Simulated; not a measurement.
A run. Input:

Input:
```yaml
crystal:
  lattice:
    - [4.2780460294, 0.0, 0.0]
    - [-2.1390230147, 3.70489654, 0.0]
    - [0.0, 0.0, 5.927603417]
  atoms:
    - { symbol: Te, position: [0.2862519643, 0.0, 0.3333333333] }
    - { symbol: Te, position: [0.0, 0.2862519643, 0.6666666667] }
    - { symbol: Te, position: [0.7137480357, 0.7137480357, 0.0] }
kpoints:
  mp_grid: { grid: [11, 11, 7] }
  band_path:
    path:
      - [[0.0, 0.0, 0.0], [0.5, 0.0, 0.0], [0.3333333333, 0.3333333333, 0.0], [0.0, 0.0, 0.0], [0.0, 0.0, 0.5], [0.5, 0.0, 0.5], [0.3333333333, 0.3333333333, 0.5], [0.0, 0.0, 0.5]]  # Γ-M-K-Γ-A-L-H-A
      - [[0.5, 0.0, 0.5], [0.5, 0.0, 0.0]]  # L-M
      - [[0.3333333333, 0.3333333333, 0.5], [0.3333333333, 0.3333333333, 0.0]]  # H-K
    npoints: 12
basis: { xc_grid: 2 }
hamiltonian:
  xc: lda
  pseudopotentials: { kind: paw }
scf:
  n_extra_bands: 8
  convergence: { dr2_threshold: 0.0000000001 }
  occupations: { method: gaussian, width: 0.05 }
checkpoint: { write: metal.run }
output:
  forces: true
  stress: true
  eigenvalues: true
  cutoff_correction: 700 eV
  dos:
    e_range: [-15.0, 12.0]
    de: 0.05
    nscf_kmesh: { grid: [17, 17, 11] }
    projected: { site_lists: { cell: [Te] } }
```

Output (shortened):

```
Pseudopotential: Te, paw, valence charge 16
Functional definition: SPW92
Crystal: 3 atoms, lattice volume = 93.951 Å³
Basis set: ecut = 420 eV, 1837 PW (Γ), exchange–correlation on 60×60×80 points (8 copies of the dense FFT grid, shifted against one another)
Bands: 32, of which v1, the nominal top of the filled ones, is band 24 counted from 1 (23 counted from 0)
Symmetry: 6 space group operations
Space group: P3121 (ITA 152), of the structure as read, at distance tolerance 4.5e-5 Å
k-points: 94 of 847 (time reversal used)
SCF iter   1: F=—  HF=-20481.602233 eV  |F-HF|=—  |Δ(HF+E_count)|=         —  Δρ=4.63e-3  dr2=8.40e-3  ethr=1.77e-3  ⟨swp⟩=8.1  Hψ=15107  notcnv=0  defer=53
preconditioner: auto → Resta (q_TF=auto, 2.439 Å⁻¹)
SCF iter   2: F=—  HF=-20481.596474 eV  |F-HF|=—  |Δ(HF+E_count)|=   5.76e-3  Δρ=2.46e-3  dr2=2.50e-3  ethr=1.75e-5  ⟨swp⟩=2.0  Hψ=4345  notcnv=0  defer=124
SCF iter   3: F=—  HF=-20481.595468 eV  |F-HF|=—  |Δ(HF+E_count)|=   1.01e-3  Δρ=3.64e-4  dr2=1.42e-4  ethr=5.21e-6  ⟨swp⟩=2.1  Hψ=4894  notcnv=0  defer=124
SCF iter   4: F=—  HF=-20481.595388 eV  |F-HF|=—  |Δ(HF+E_count)|=   8.02e-5  Δρ=1.09e-4  dr2=1.24e-5  ethr=2.95e-7  ⟨swp⟩=2.0  Hψ=4964  notcnv=0  defer=124
SCF iter   5: F=—  HF=-20481.595384 eV  |F-HF|=—  |Δ(HF+E_count)|=   4.20e-6  Δρ=1.40e-5  dr2=1.40e-7  ethr=2.59e-8  ⟨swp⟩=3.0  Hψ=4964  notcnv=0  defer=124
SCF iter   6: F=—  HF=-20481.595388 eV  |F-HF|=—  |Δ(HF+E_count)|=   4.60e-6  Δρ=6.32e-6  dr2=2.70e-8  ethr=2.92e-10  ⟨swp⟩=2.0  Hψ=4964  notcnv=0  defer=124
SCF iter   7: F=—  HF=-20481.595388 eV  |F-HF|=—  |Δ(HF+E_count)|=   9.87e-9  Δρ=1.25e-6  dr2=1.60e-9  ethr=5.62e-11  ⟨swp⟩=2.0  Hψ=4964  notcnv=0  defer=124
SCF iter   8: F=-20481.595388 eV  HF=-20481.595388 eV  |F-HF|=7.28e-12  |Δ(HF+E_count)|=  7.13e-10  Δρ=1.30e-7  dr2=2.35e-11  ethr=1.00e-12  ⟨swp⟩=9.4  Hψ=16688  notcnv=0
SCF 1 converged in 8 iterations: F = -20481.595388 eV  dr2 = 2.35e-11
NSCF: frozen V_eff on 111 k-points
NSCF: frozen V_eff on 318 k-points
SCF converged after 8 iterations
Free energy (F): -20481.595388 eV
Harris-Foulkes:  -20481.595388 eV  (|F-HF|=7.28e-12)
Internal energy: -20481.595388 eV  (E = F + TS)
E sigma→0 (E₀):  -20481.595388 eV
Estimated correction to a cutoff of 700 eV: -0.004984 eV
Fermi energy:    9.782452 eV
--- Per-component energies (eV) ---
  E_band       = -757.104878
  E_kinetic    = 545.687691
  E_local      = -3579.552487  (includes V_loc(G=0)·N_el)
  E_nonlocal   = -914.811091
  E_hartree    = 2326.295145
  E_xc         = -372.279630
  E_vxc        = -315.377746  (∫ρ·V_xc dr)
  E_paw        = -13528.835011  (= ΣΔE_a)
  E_vpaw       = -1145.641204  (= ΣTr[D̂ρ^β])
  E_aug_tail   = -0.000568  (compensation charges beyond the density's cutoff)
  E_ewald      = -4960.135422
  E_core_change = 2.035984  (= ΣΔE_core)
  E_smearing   =  0.000000  (= −TS)
  E_closure    = 0.000000  (closes the sum)
  Σ components = -20481.595388   (vs F -20481.595388, Δ=0.00e0)
  [band-id]    e_kinetic+e_local+e_nonlocal+2·e_hartree+e_vxc+e_vpaw+e_augmentation_tail = -757.105114   (vs E_band -757.104878, Δ=-2.36e-4)
--- Forces (eV/Å), atoms counted from 1 ---
  atom   1  Te     0.00389479     0.00000000     0.00000000
  atom   2  Te    -0.00194739     0.00337298     0.00000000
  atom   3  Te    -0.00194739    -0.00337298     0.00000000
  max |Σ_I F_I| component: 6.07e-18 eV/Å
--- Stress (GPa, compression-positive) ---
       -0.011481       0.000000       0.000000
        0.000000      -0.011481       0.000000
        0.000000       0.000000      -0.015327
  P = ⅓ Tr σ = -0.0128 GPa (-0.128 kbar)
--- Band table (eV; the first three rows and the last of 94) ---
  k-point 0: bands = ["-27.6669", "-27.6669", "-27.6207", "-27.6207", "-27.6193", "-27.5554", "-27.5103", "-27.5103", "-27.5086", "-27.4844", "-27.4765", "-27.4765", "-27.4563", "-27.4452", "-27.4452", "-4.3705", "-0.9212", "-0.9212", "6.7800", "7.1321", …
  k-point 1: bands = ["-27.6753", "-27.6561", "-27.6247", "-27.6200", "-27.6155", "-27.5599", "-27.5117", "-27.5089", "-27.5083", "-27.4840", "-27.4768", "-27.4768", "-27.4540", "-27.4493", "-27.4416", "-4.2947", "-1.7705", "-0.0341", "6.6703", "6.8098", …
  k-point 2: bands = ["-27.6809", "-27.6443", "-27.6276", "-27.6221", "-27.6088", "-27.5715", "-27.5122", "-27.5097", "-27.5062", "-27.4828", "-27.4778", "-27.4776", "-27.4529", "-27.4488", "-27.4397", "-4.0683", "-2.5323", "0.7913", "6.0794", "6.8893", …
  k-point 93: bands = ["-27.6817", "-27.6295", "-27.6249", "-27.6228", "-27.5951", "-27.5825", "-27.5147", "-27.5129", "-27.5004", "-27.4863", "-27.4774", "-27.4759", "-27.4674", "-27.4593", "-27.4273", "-2.3137", "-2.0285", "-0.9408", "3.9860", "4.2994", …
```

Cost: very roughly 110 core-seconds on shared cores.

Space group P3_121 (trigonal Se type). The cell was relaxed with LDA under the symmetry of its start. A crystal of weakly bound chains computed without a dispersion correction: the cell and the soft elastic constants depend strongly on that. The measured gap is 0.33 eV (compiled measured gap; kind and temperature not stated; temperature not stated; as given in Manish Kothakonda, Aaron D. Kaplan, Eric B. Isaacs et al., ACS Materials Au (2022), arXiv:2208.02841), which this level misses. Spin–orbit coupling is left out wherever it is not named.

Potentials: the later of the program's two PAW sets.

The program is a plane-wave DFT code.
